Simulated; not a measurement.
**Ladder of methods for the bulk modulus of trigonal Te**

Reference value: 19 GPa (measured, temperature not stated, no zero-point or thermal correction; as tabulated in Yi et al. (2018), arXiv:1712.00894).

Q: What do LDA, PBE, PBEsol, r²SCAN give, and how far is each from the reference?

A: 
| level (code) | value (GPa) | cell (Å³/atom) | difference (%) |
|---|---|---|---|
| LDA | 37.3 | 31.30 | +96 |
| PBE | 17.3 | 35.12 | -8.9 |
| PBEsol | 32.6 | 32.03 | +72 |
| r²SCAN | 12.3 | 36.43 | -35 |

The reference's temperature isn't stated, so close values are not ranked against it. Off by more than 20 % (a bound picked here): LDA (+96 %), PBEsol (+72 %), r²SCAN (-35 %). LDA and PBEsol give the smallest cells, and at these their band gap is closed (the bands overlap by about 0.02 eV), while PBE and r²SCAN keep a gap, as real Te does at ambient pressure. Their large misses thus belong to a compressed, semimetallic state of the trigonal structure.

The reference has no zero-point or thermal correction, while the calculations are for a static lattice, so the differences are not the levels' errors alone. A static lattice is as a rule stiffer than a warm one, by over a tenth in soft solids.  LDA, PBE, PBEsol, r²SCAN: the cell comes from a level without a dispersion term, which matters for the spacing of layers, chains or molecules. Each level is taken at its own relaxed cell. Cutoffs differ between the levels. The program's density-functional and Hartree–Fock values are scalar-relativistic unless marked +SOC, with PAW data made under PBE.

Differences are worked out from the printed values.

The program is a first-principles code.
